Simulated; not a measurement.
With plane-wave PAW PBE, TiPbO$_{3}$ in the cubic perovskite structure (Pm-3m) relaxes to a = 3.966 Å. Pb has 12 nearest neighbours from 2.80 Å (cuboctahedral); Ti has 6 nearest neighbours from 1.98 Å (octahedral). Its formation energy from the elements is -2.25 eV/atom, with no fitted shifts.

The Kohn–Sham gap is 1.66 eV (smallest direct gap 1.66 eV). The valence maximum lies at X and the conduction minimum at Γ. HSE06 on the same cell gives 2.75 eV. Gap from PBE with spin–orbit coupling: 1.62 eV. The hole mass is 0.24, 0.77, 0.77 mₑ (principal values).

An equation-of-state fit gives a bulk modulus of 173 GPa. The relaxed-ion elastic constants in GPa are C11 = 282, C12 = 119, C44 = 97.7. The elastic constants imply a Debye temperature near 480 K. Perturbation theory gives ε∞ = 8.50. Born charges are Pb +3.86, Ti +7.27, O -3.71 e. The phonon dispersion is unstable, down to 193i cm⁻¹. Without the LO–TO term the highest mode at Γ lies at 13.80 THz. Bader charges are Pb +1.39, Ti +2.25, O -1.21 e.

Measured, for comparison: a (Å) 3.930 [0 K or low temperature; 0 K; as given in D. I. Bilc, R. Orlando, R. Shaltaf et al., Physical Review B (2008), arXiv:0805.0753] against 3.966. The calculation is for a static lattice.

This is a known high-temperature phase of the composition, computed here at zero pressure and temperature. The PBE relaxation kept the symmetry of its start. The run is not spin-polarised. The references are the lowest solids computed at this level, not always the standard phases (solids in place of the gases). Scalar-relativistic: spin–orbit coupling is off unless named, which matters more the heavier the elements.

Potentials: the later of the program's two PAW sets.
